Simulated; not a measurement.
According to the unnamed program at the r²SCAN+D4 level (PAW), Ni in the fcc (Cu type) structure (Fm-3m) relaxes to a = 3.468 Å. Ni has 12 nearest neighbours from 2.45 Å (cuboctahedral).

Electronic character: metallic (no gap). The magnetic state found is ferromagnetic.

Measured, for comparison: a (Å) 3.508 [static lattice; 0 K; as given in Daniel Mejia-Rodriguez, S. B. Trickey, Physical review. B. (2018), arXiv:1807.09216] against 3.468. The calculation is for a static lattice.

Symmetry was held in the r²SCAN+D4 relaxation. Spin order of the final state: ferromagnetic, chosen from 3 collinear starts compared on coarse meshes (ties went to the first, and starts can fall back to one state), not a proven ground state. Textbook magnetic order: ferromagnetic. Other orbital occupations within this spin state were not tried. For itinerant 3d metals, meta-GGAs of the SCAN family and hybrids are commonly reported to give too large moments. The pairwise dispersion correction was not fitted to metals.

Potentials: the later of the program's two PAW sets.
